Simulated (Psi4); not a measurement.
# C5H6 (2-methyl-1-buten-3-yne): M06-2X/def2-SVP

Aim: the energy change on altering one bond length of C5H6 (2-methyl-1-buten-3-yne) at M06-2X/def2-SVP, from 2 runs. 

Program for the calculation: Psi4 1.11.

2 further runs of the same task are left out: 2 set aside as unsound or not needed.

**Experimental background.**

NIST CCCBDB quotes, for the gas: dipole moment 0.51 D.

How close the calculation comes is told below.

### 1 The system as given

C5H6 has 11 atoms, charge 0, and is taken as a singlet. As SMILES, `C#CC(=C)C`. Geometry: relaxed at PBE0-D4/def2-TZVP.

Bond lengths: C1–C2 1.203 Å, C2–C3 1.426 Å, C3–C4 1.335 Å, C3–C5 1.500 Å, C1–H6 1.064 Å, C4–H7 1.084 Å, C4–H8 1.082 Å, C5–H9 1.093 Å, C5–H10 1.093 Å, C5–H11 1.090 Å. Some angles: C1–C2–C3 177.6°, C2–C3–C4 120.8°, C2–C3–C5 116.1°, C4–C3–C5 123.1°, C2–C1–H6 179.2°, C3–C4–H7 120.7°, C3–C4–H8 121.4°, C3–C5–H9 110.6°, C3–C5–H10 110.6°, C3–C5–H11 110.8°.

### 2 Energy and gradient at M06-2X/def2-SVP

File c5h6.py:

```python
import psi4

psi4.set_memory(1600000000)
psi4.set_num_threads(1)
psi4.set_output_file('run.log', False)

geom = psi4.geometry("""
C     -1.345100     1.765600     1.023600
C     -0.786700     0.836000     0.502900
C     -0.073000    -0.237900    -0.105500
C     -0.718400    -1.309500    -0.570900
C      1.416500    -0.080200    -0.182900
H     -1.852900     2.580700     1.482100
H     -0.174900    -2.125300    -1.033200
H     -1.795300    -1.393800    -0.500600
H      1.842600     0.040200     0.816500
H      1.678700     0.815000    -0.752400
H      1.874100    -0.947800    -0.659100
symmetry c1
""")

options = {'basis': 'def2-SVP', 'puream': True, 'e_convergence': 1e-09, 'd_convergence': 1e-08, 'scf_type': 'pk', 'dft_radial_points': 99, 'dft_spherical_points': 590}
psi4.set_options(options)

energy_value, wavefunction = psi4.gradient('m06-2x', molecule=geom, return_wfn=True)
print('gradient / Eh bohr^-1')
print(energy_value.np.round(6))
print(f'energy = {wavefunction.energy():.10f} Eh')
```

Started as:

```bash
$ python c5h6.py
```

run.log:

```text
[...]
  Running in c1 symmetry.
[...]
  Nuclear repulsion =  143.477209785200586
[...]
  Multiplicity = 1
[...]
  Nalpha       = 18
  Nbeta        = 18
[...]
    Number of basis functions: 100
[...]
   @RKS iter   1:  -193.58917482007567   -5.20208e-01   6.14889e-03 ADIIS/DIIS
[...]
   @RKS iter  12:  -193.81159552298115   -7.73070e-12   4.88404e-09 DIIS
[...]
    Orbital Energies [Eh]
    ---------------------
    Doubly Occupied:
       1A    -10.580542     2A    -10.556622     3A    -10.554739
       4A    -10.554284     5A    -10.550328     6A     -0.917043
       7A     -0.821213     8A     -0.778436     9A     -0.679947
      10A     -0.587301    11A     -0.551185    12A     -0.511702
      13A     -0.491843    14A     -0.450784    15A     -0.432253
      16A     -0.384687    17A     -0.338805    18A     -0.296396
[...]
  @RKS Final Energy:  -193.81159552298115
   => Energetics <=
    Nuclear Repulsion Energy =            143.4772097852005857
    One-Electron Energy =                -542.9767986671870403
    Two-Electron Energy =                 219.7549590867280926
    DFT Exchange-Correlation Energy =     -14.0669657277227618
    Empirical Dispersion Energy =           0.0000000000000000
    VV10 Nonlocal Energy =                  0.0000000000000000
    Total Energy =                       -193.8115955229811505
[...]
 Multipole Moments:
 ------------------------------------------------------------------------------------
     Multipole            Electronic (a.u.)      Nuclear  (a.u.)        Total (a.u.)
 ------------------------------------------------------------------------------------
 L = 1.  Multiply by 2.5417464519 to convert [e a0] to [Debye]
 Dipole X            :         -2.7097396            2.8788299            0.1690903
 Dipole Y            :          1.8177884           -1.8734358           -0.0556474
 Dipole Z            :          1.1870793           -1.2326114           -0.0455321
 Magnitude           :                                                    0.1837425
[...]
  -Total Gradient:
     Atom            X                  Y                   Z
    ------   -----------------  -----------------  -----------------
       1        0.004660558333    -0.007206384490    -0.004068414753
       2       -0.001825673729     0.003346631358     0.001855075112
       3       -0.004913284015     0.004157726353     0.002578915511
       4        0.001092211912     0.001755629095     0.000761354057
       5       -0.000700657928     0.000115745684     0.000003500719
       6        0.003580095274    -0.005912644741    -0.003312274753
       7       -0.003197107130     0.004152489379     0.002394809435
       8        0.005846529964     0.000084091816    -0.000574373602
       9       -0.001545272899    -0.000404039774    -0.004229510145
      10       -0.000897409766    -0.003810786275     0.002515586175
      11       -0.002100418571     0.003719671361     0.002074606723
[...]
```

On the terminal:

```text
gradient / Eh bohr^-1
[[ 4.661e-03 -7.206e-03 -4.068e-03]
 [-1.826e-03  3.347e-03  1.855e-03]
 [-4.913e-03  4.158e-03  2.579e-03]
 [ 1.092e-03  1.756e-03  7.610e-04]
 [-7.010e-04  1.160e-04  4.000e-06]
 [ 3.580e-03 -5.913e-03 -3.312e-03]
 [-3.197e-03  4.152e-03  2.395e-03]
 [ 5.847e-03  8.400e-05 -5.740e-04]
 [-1.545e-03 -4.040e-04 -4.230e-03]
 [-8.970e-04 -3.811e-03  2.516e-03]
 [-2.100e-03  3.720e-03  2.075e-03]]
energy = -193.8115955230 Eh
```

It took 85 s on 1 thread of Intel Xeon Platinum 8259CL at 2.50GHz (Skylake/Cascade Lake), shared host; peak memory 0.79 GiB.

### 3 The distorted shape

File job.inp:

```
memory 1.6 GB

molecule m {
  0 1
  C     -1.701933     2.302525     1.327786
  C     -1.143533     1.372925     0.807086
  C     -0.073000    -0.237900    -0.105500
  C     -0.718400    -1.309500    -0.570900
  C      1.416500    -0.080200    -0.182900
  H     -2.209733     3.117625     1.786286
  H     -0.174900    -2.125300    -1.033200
  H     -1.795300    -1.393800    -0.500600
  H      1.842600     0.040200     0.816500
  H      1.678700     0.815000    -0.752400
  H      1.874100    -0.947800    -0.659100
  symmetry c1
}

set {
  basis def2-SVP
  puream true
  e_convergence 1e-09
  d_convergence 1e-08
  scf_type pk
  dft_radial_points 99
  dft_spherical_points 590
}

E, wfn = gradient('m06-2x', return_wfn=True)
```

Started as:

```bash
$ psi4 job.inp job.out -n 1
```

job.out:

```text
[...]
  Running in c1 symmetry.
[...]
  Nuclear repulsion =  130.721473144897374
[...]
  Multiplicity = 1
[...]
  Nalpha       = 18
  Nbeta        = 18
[...]
    Number of basis functions: 100
[...]
   @RKS iter   1:  -193.45761211726156   -9.49791e-01   6.57237e-03 ADIIS/DIIS
[...]
   @RKS iter  12:  -193.69649855797036   -8.32756e-12   6.32444e-09 DIIS
[...]
    Orbital Energies [Eh]
    ---------------------
    Doubly Occupied:
       1A    -10.643992     2A    -10.573898     3A    -10.573291
       4A    -10.565646     5A    -10.536857     6A     -0.900304
       7A     -0.808437     8A     -0.790942     9A     -0.621039
      10A     -0.585370    11A     -0.542333    12A     -0.512341
      13A     -0.499554    14A     -0.453788    15A     -0.393031
      16A     -0.348897    17A     -0.331362    18A     -0.323698
[...]
  @RKS Final Energy:  -193.69649855797036
   => Energetics <=
    Nuclear Repulsion Energy =            130.7214731448973737
    One-Electron Energy =                -517.3775874417854084
    Two-Electron Energy =                 206.9377527126240182
    DFT Exchange-Correlation Energy =     -13.9781369737063024
    Empirical Dispersion Energy =           0.0000000000000000
    VV10 Nonlocal Energy =                  0.0000000000000000
    Total Energy =                       -193.6964985579703580
[...]
 Multipole Moments:
 ------------------------------------------------------------------------------------
     Multipole            Electronic (a.u.)      Nuclear  (a.u.)        Total (a.u.)
 ------------------------------------------------------------------------------------
 L = 1.  Multiply by 2.5417464519 to convert [e a0] to [Debye]
 Dipole X            :         -2.7702926            3.3042800            0.5339874
 Dipole Y            :          1.9637747           -2.5136087           -0.5498340
 Dipole Z            :          1.2660204           -1.5952908           -0.3292704
 Magnitude           :                                                    0.8341936
[...]
  -Total Gradient:
     Atom            X                  Y                   Z
    ------   -----------------  -----------------  -----------------
       1        0.004353658040    -0.006052889619    -0.003466656189
       2       -0.057818069502     0.087331604555     0.049460828836
       3        0.025865238569    -0.029971745843    -0.017612213302
       4        0.014169690653    -0.028625984937    -0.015708256338
       5        0.011327870647    -0.021528194918    -0.011987087151
       6        0.003848573605    -0.006462923296    -0.003614517818
       7       -0.006473079433     0.002201087347     0.001764890879
       8        0.005953834946     0.001172486851    -0.000043221178
       9       -0.002152722010    -0.000286157639    -0.003813175316
      10       -0.001545773401    -0.003463968150     0.002458274568
      11        0.002476507993     0.005681737867     0.002558098647
[...]
```

Wall time 77 s (1 thread of Intel Xeon Platinum 8259CL at 2.50GHz (Skylake/Cascade Lake), shared host); peak memory 0.82 GiB.

### 4 What came out

Level: M06-2X/def2-SVP.

```
                                                         quantity          value
                                        first shape: total energy  -193.81160 Eh
                                       first shape: dipole moment         0.47 D
                                         first shape: HOMO energy       -8.07 eV
                                         first shape: LUMO energy        0.35 eV
                                       first shape: HOMO–LUMO gap        8.42 eV
                            first shape: largest force on an atom     0.488 eV/Å
                                    distorted shape: total energy  -193.69650 Eh
                                   distorted shape: dipole moment         2.12 D
                                     distorted shape: HOMO energy       -8.81 eV
                                     distorted shape: LUMO energy       -0.35 eV
                                   distorted shape: HOMO–LUMO gap        8.46 eV
                        distorted shape: largest force on an atom     5.956 eV/Å
energy change with the C2–C3 bond stretched from 1.426 to 2.139 Å       3.132 eV
```

In words: With the C2–C3 bond stretched from 1.426 to 2.139 Å the energy rises by 3.13 eV (72 kcal/mol). The first shape isn't relaxed at this level, so the change isn't measured from a minimum. The largest force (first shape) is 0.49 eV/Å: the shape isn't a stationary point for this species at this level. Experiment gives 0.51 D for the dipole moment (NIST CCCBDB), so the computed value is 0.04 D (8 %) too low.
